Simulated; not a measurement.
# Li2− (quartet): one geometry, many settings at distance Li1–Li2 = 5.160 Å, part 2 of 2

Gaussian basis; the settings change from run to run.

**9. CASCI(3,8)/6-31G***

in.yaml reads:

```yaml
crystal:
  periodic: [false, false, false]
  atoms:
    - {symbol: Li, position_ang: [0.000000, 0.000000, 0.000000]}
    - {symbol: Li, position_ang: [0.000000, 0.000000, 5.160000]}
basis:
  gaussian: {orbitals: "6-31G*"}
total_charge: -1
magnetization: {spin_polarized: false, initial_magnetization: 3}
correlation: {active_space: {window: {electrons: 3, orbitals: 8}, fixed_orbitals: true, states: [{multiplicity: 4, weights: [1, 1, 0.5]}]}}
accuracy: high
```

On the command line:

```bash
dft run in.yaml --threads 1 --pin off --events-out ev --progress --plain --max-ram 2393MiB
```

Standard output:

```text
Functional definition: HF
  name "HF"
  cite "Fock, Z. Phys. 61, 126 (1930) doi:10.1007/BF01340294"
  parent pbe
  exchange = exact_x
  correlation = 0
522 factors; integrals over basis functions are off by at most 2.5e-9 eV
mean field evaluation 1: about -403.6176 eV, gradient 1.9e0 eV
mean field evaluation 2: about -403.6241 eV, gradient 2.0e0 eV
mean field evaluation 4: about -403.8065 eV, gradient 6.9e-2 eV
mean field evaluation 8: about -403.8028 eV, gradient 1.5e-2 eV
mean field evaluation 16: about -403.8029 eV, gradient 9.5e-6 eV
mean field evaluation 32: about -404.1423 eV, gradient 1.3e-1 eV
mean field evaluation 64: about -404.1480 eV, gradient 7.5e-2 eV
mean field evaluation 96: about -403.2430 eV, gradient 8.1e-9 eV
mean field evaluation 128: about -403.5276 eV, gradient 5.9e-1 eV
mean field evaluation 160: about -403.8028 eV, gradient 6.6e-3 eV
mean field evaluation 192: about -403.2430 eV, gradient 4.0e-3 eV
mean field -404.14829711 eV, -14.8521759772 hartree, gradient 8.6e-9 eV, S^2 3.750000; 19 other end points of the search recorded, 0 dependent functions left out
reference -404.14829711 eV, -14.8521759772 hartree; 5, 2 occupied and 25, 28 virtual orbitals, 522 factors
state -404.15869138 eV, -14.8525579597 hartree
state -403.77749251 eV, -14.8385491597 hartree
state -403.77749251 eV, -14.8385491597 hartree
Total energy: -403.92997206 eV, -14.8441526797 hartree
```

Run time: 0.39 s. Hardware: 1 thread of Arm Neoverse V1, shared host.

From the report: 6 determinants; active occupations (of the averaged states) 1.00, 0.97, 0.42, 0.39, 0.19, 0.02, 0.01, 0.01.

**10. CCSDT(Q)/6-31++G****

in.yaml reads:

```yaml
crystal:
  periodic: [false, false, false]
  atoms:
    - {symbol: Li, position_ang: [0.000000, 0.000000, 0.000000]}
    - {symbol: Li, position_ang: [0.000000, 0.000000, 5.160000]}
basis:
  gaussian: {orbitals: "6-31++G**"}
total_charge: -1
magnetization: {spin_polarized: false, initial_magnetization: 3}
hamiltonian: {xc: {name: PBE}}
correlation: {method: ccsdt_q, electrons: outside_noble_gas}
scf: {lower_state_search: full}
```

The command is unchanged.

Standard output:

```text
Functional definition: PBE
  name "PBE"
  cite "Perdew, Burke & Ernzerhof, Phys. Rev. Lett. 77, 3865 (1996) doi:10.1103/PhysRevLett.77.3865"
  parent pbe
  parameter kappa = 0.804
  parameter beta = 0.06672455060314922
  exchange = pbe_x(kappa = kappa, mu = beta*pi^2/3)
  correlation = pbe_c(beta = beta)
589 factors; integrals over basis functions are off by at most 9.7e-8 eV
mean field evaluation 1: about -399.1884 eV, gradient 5.1e0 eV
mean field evaluation 2: about -399.1402 eV, gradient 5.1e0 eV
mean field evaluation 4: about -405.7986 eV, gradient 3.0e0 eV
mean field evaluation 8: about -406.1995 eV, gradient 7.9e-1 eV
mean field evaluation 16: about -406.2935 eV, gradient 1.2e-4 eV
mean field evaluation 32: about -405.9743 eV, gradient 3.3e-6 eV
mean field evaluation 64: about -405.9743 eV, gradient 1.7e-4 eV
mean field evaluation 96: about -406.0054 eV, gradient 2.5e-1 eV
mean field evaluation 128: about -406.2619 eV, gradient 4.9e-1 eV
mean field evaluation 160: about -406.2621 eV, gradient 5.5e-1 eV
mean field evaluation 192: about -403.7876 eV, gradient 2.5e0 eV
mean field evaluation 224: about -406.2357 eV, gradient 1.3e-1 eV
mean field -406.29352492 eV, -14.9310116453 hartree, gradient 3.6e-6 eV, S^2 3.750000; 10 other end points of the search recorded, 0 dependent functions left out
mean field evaluation 256: about -404.3455 eV, gradient 5.7e-2 eV
mean field evaluation 288: about -404.2621 eV, gradient 7.0e-1 eV
mean field evaluation 320: about -404.3450 eV, gradient 9.3e-2 eV
mean field evaluation 352: about -404.1117 eV, gradient 1.7e0 eV
2 core orbitals not correlated: weight in the atoms' cores, before any rotation towards them, 1.000 or more for the frozen orbitals, at most 0.000 for the correlated occupied ones
reference -404.22613846 eV, -14.8550365941 hartree; 3, 0 occupied and 33, 36 virtual orbitals, 589 factors
second order -0.09384089 eV of doubles, -0.03093226 eV of singles
cycle   1  -0.17647262 eV  change   -5.2e-2 eV  update   5.2e-2
cycle   2  -0.22654303 eV  change   -5.0e-2 eV  update   2.9e-2
cycle   3  -0.23048270 eV  change   -3.9e-3 eV  update   7.4e-3
cycle   4  -0.23314213 eV  change   -2.7e-3 eV  update   3.2e-3
cycle   5  -0.23197065 eV  change    1.2e-3 eV  update   1.6e-3
cycle   6  -0.23288090 eV  change   -9.1e-4 eV  update   7.6e-4
cycle   7  -0.23255608 eV  change    3.2e-4 eV  update   3.1e-4
cycle   8  -0.23252907 eV  change    2.7e-5 eV  update   1.2e-4
cycle   9  -0.23257269 eV  change   -4.4e-5 eV  update   6.2e-5
cycle  10  -0.23256767 eV  change    5.0e-6 eV  update   2.4e-5
cycle  11  -0.23256310 eV  change    4.6e-6 eV  update   9.1e-6
cycle  12  -0.23256280 eV  change    3.0e-7 eV  update   3.3e-6
cycle  13  -0.23256283 eV  change   -3.7e-8 eV  update   1.1e-6
cycle  14  -0.23256298 eV  change   -1.5e-7 eV  update   4.8e-7
cycle  15  -0.23256298 eV  change   -6.1e-9 eV  update   1.7e-7
perturbative correction 0.00000000 eV, 0.0000000000 hartree
Total energy: -404.45870144 eV, -14.8635831261 hartree
```

It took 16 s on 1 thread of Arm Neoverse V1, shared host.

From the report: correlation -0.2326 eV; T1 0.045; largest double amplitude 0.10. The orbitals are Kohn-Sham ones, so correlation energy and T1 don't compare with those on Hartree-Fock orbitals.

**11. All runs side by side**

 † marks a result that the program doubts.

| level | correlated | functions | energy (eV) | time |
| --- | --- | --- | --- | --- |
| HF/6-31G* (beside a point charge) |  | 30 | -402.0784 | 0.36 s |
| CISD/6-31G* (beside a point charge) | valence | 30 | -402.3808 | 0.9 s |
| BCCD/pcseg-2 (on B3LYP orbitals) | valence | 30 | -404.9794 | 11 s |
| CCSD on UHF/def2-SVP | valence | 18 | -403.2949 | 0.63 s |
| BCCD on UHF/def2-TZVP | outside noble gas | 28 | -404.0793 | 1.1 s |
| MP2 on UHF/def2-mTZVP | outside noble gas | 16 | -401.8438 | 0.06 s |
| CASCI(3,4)/def2-SVPD (mean of several states) † |  | 24 | -402.7144 | 0.33 s |
| CASCI(3,8)/6-31G* (mean of several states) |  | 30 | -403.9300 | 0.39 s |
| CCSDT(Q)/6-31++G** (on PBE orbitals) | outside noble gas | 38 | -404.4587 | 16 s |

**12. Outcome**

This closing draws on all 2 parts.

| quantity | value |
| --- | --- |
| runs | 9 |
| quickest | MP2 on UHF/def2-mTZVP, 0.06 s |
| slowest | CCSDT(Q)/6-31++G** (on PBE orbitals), 16 s |

What this shows: Total energies in different bases, with other cores or another treatment of relativity can't be set against each other. CCSDT(Q)/6-31++G** (on PBE orbitals) took 259 times as long as MP2 on UHF/def2-mTZVP; the jobs differ in more than the method.
